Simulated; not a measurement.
System: cubic perovskite KTaO3. Method: Hartree–Fock (plane waves, PAW).

Numerical settings: plane-wave cutoff 460 eV, 6×6×6 k mesh, Fermi–Dirac smearing 0.01 eV, scalar-relativistic PAW data made under PBE.

Computed points:

| V (Å³/atom) | E − E_lowest (meV/atom) | P (GPa) |
|---|---|---|
| 12.075 | 26.19 | 13.62 |
| 12.392 | 6.39 | 6.49 |
| 12.776 | 0.00 | -0.96 |
| 13.028 | 4.94 | -5.26 |
| 13.346 | 20.26 | -10.09 |

Estimate the bulk modulus from the pressures at 12.392 and 13.028 Å³/atom, and compare it with a fit to all energies.

B = −V dP/dV. Between V = 12.392 and 13.028 Å³/atom, dP/dV = (-5.26 − (6.49))/(13.028 − 12.392) = -18.5 GPa per Å³/atom; at the midpoint 12.710 Å³/atom this gives B ≈ 235 GPa. The third-order Birch–Murnaghan fit gives V0 = 12.723 Å³/atom, B0 = 233 GPa, B′ = 4.2, which lies within 1 % of that estimate.

Measured, for comparison: bulk modulus 220 GPa (temperature not stated, no zero-point or thermal correction; as tabulated in Tinte et al. (1998), arXiv:cond-mat/9809379). Computed less measured: bulk modulus +6 %. A static lattice is as a rule a little smaller and stiffer than an uncorrected measurement, which can account for part of this in the bulk modulus.

Note: the relaxation could not lower the start's symmetry, so the cell can be a saddle point above a distorted one.

Spin–orbit coupling is not included.

The computed numbers hold no vibrational or temperature effects.
